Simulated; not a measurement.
## Rb, first-principles data

Rb:
Space group Im-3m (No. 229); a = 5.371 Å, b = 5.371 Å, c = 5.371 Å, α = 90.00°, β = 90.00°, γ = 90.00°

```csv
atom,site,symmetry,x,y,z
Rb,2a,m-3m,0.0000,0.0000,0.0000
```
(The calculation used a cell of 1 atom; values per cell refer to that cell.)

Space group Im-3m (No. 229), bcc (W type); conventional cell a = 5.3709 Å, b = 5.3709 Å, c = 5.3709 Å, α = 90.00°, β = 90.00°, γ = 90.00°.

Method: DFT-LDA with PAW potentials. Geometry: relaxed at this level of theory. Other levels are named where they apply.

### Cell and energy

```json
{
  "volume_per_atom": "77.46 Å³",
  "density": "1.83 g/cm³"
}
```

### Electronic structure

```json
{
  "electronic_character": "metallic (no gap)",
  "Density of states at the Fermi level": "0.89 states/eV per atom (mean over ±0.08 eV)"
}
```

Measured values beside these (the calculation is for a static lattice, so differences also hold thermal and zero-point effects unless the basis says static lattice):

| quantity | measured | LDA | basis and source |
|---|---|---|---|
| a (Å) | 5.576 | 5.371 | static lattice; 0 K; as given in Gábor I. Csonka, John P. Perdew, Adrienn Ruzsinszky et al., Physical Review B (2009), arXiv:0903.4037 |

The cell was relaxed with LDA under the symmetry of its start. Spin–orbit coupling is left out wherever it is not named.

Potentials: the later of the program's two PAW sets.
